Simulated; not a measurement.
## Fluorite CaF2, direct gap at Γ

Reference value: 12.1 eV (measured, temperature not stated, not corrected to a static lattice; as tabulated in Cadelano and Cappellini (2011), arXiv:1107.5962).

```json
[
 {"level (code)": "LDA", "value (eV)": "7.18", "difference (eV)": "-4.92"},
 {"level (code)": "BLYP", "value (eV)": "7.65", "difference (eV)": "-4.45"},
 {"level (code)": "PBE", "value (eV)": "7.55", "difference (eV)": "-4.55"},
 {"level (code)": "r²SCAN", "value (eV)": "8.21", "difference (eV)": "-3.89"},
 {"level (code)": "B3LYP (VWN-RPA form)", "value (eV)": "9.89", "difference (eV)": "-2.21"},
 {"level (code)": "PBE0", "value (eV)": "10.40", "difference (eV)": "-1.70"},
 {"level (code)": "r²SCAN0", "value (eV)": "10.79", "difference (eV)": "-1.31"},
 {"level (code)": "r²SCANh", "value (eV)": "9.23", "difference (eV)": "-2.87"},
 {"level (code)": "Hartree–Fock", "value (eV)": "19.26", "difference (eV)": "+7.16"},
 {"level (code)": "G0W0@PBE", "value (eV)": "11.30", "difference (eV)": "-0.80"},
 {"level (code)": "G0W0@PBEsol", "value (eV)": "11.34", "difference (eV)": "-0.76"},
 {"level (code)": "G0W0@r²SCAN", "value (eV)": "11.68", "difference (eV)": "-0.42"}
]
```

Once the reference is moved by up to 0.85 eV (a margin picked here for doubts on the reference and the settings, and for temperature and zero-point motion) and values within 0.03 eV count as equal, the nearest can be G0W0@r²SCAN (-0.42 eV), G0W0@PBEsol (-0.76 eV) or G0W0@PBE (-0.80 eV). Farthest off among them: Hartree–Fock (+7.16 eV).

Density-functional gaps are differences of (generalised) Kohn–Sham levels of a static lattice; semilocal ones lie below quasiparticle gaps as a rule. Measured gaps hold zero-point and thermal shifts unless a correction is named.  Values are at the measured cell. Cutoffs and k meshes differ between the levels. The program's density-functional and Hartree–Fock values are scalar-relativistic unless marked +SOC, with PAW data made under PBE.

Differences are worked out from the printed values.

The program is a code for electronic structure.
